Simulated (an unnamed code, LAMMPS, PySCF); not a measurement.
# Rock-salt MgO: properties by level of theory

Reference values: lattice constant a 4.189 Å (measured, static lattice: zero-point anharmonic expansion removed; as tabulated in Mejia-Rodriguez and Trickey (2018), arXiv:1807.09216); bulk modulus 170 GPa (measured, 0 K value with the zero-point phonon effect removed; as tabulated in Mejia-Rodriguez and Trickey (2018), arXiv:1807.09216).

```
level (code)                                 lattice parameter a (Å)  bulk modulus B0 (GPa)
-------------------------------------------  -----------------------  ---------------------
ionic model binks1994 (shell model, LAMMPS)                    4.212                    239
PBE (PySCF)                                                    4.257                    149
Hartree–Fock (unnamed code)                                          4.185                    182
CCSD (PySCF)                                                   4.226                    160
```

Differences from the reference values (errors of the level alone only where the reference is corrected to a static lattice):

```
level                  lattice constant a (%)  bulk modulus (%)
---------------------  ----------------------  ----------------
ionic model binks1994                   +0.55               +41
PBE                                     +1.62             -12.4
Hartree–Fock                            -0.10              +7.1
CCSD                                    +0.88              -5.9
```

Nearest: lattice constant a, Hartree–Fock; bulk modulus, CCSD or Hartree–Fock.

Empirical potentials (ionic model binks1994) are fitted to chosen data: where that held the value shown, agreement is built in, and what lay outside the fit can be far off.

Differences are worked out from the printed values.

Static lattice: no zero-point or thermal effects.

The unnamed code is a quantum-chemistry and plane-wave program.
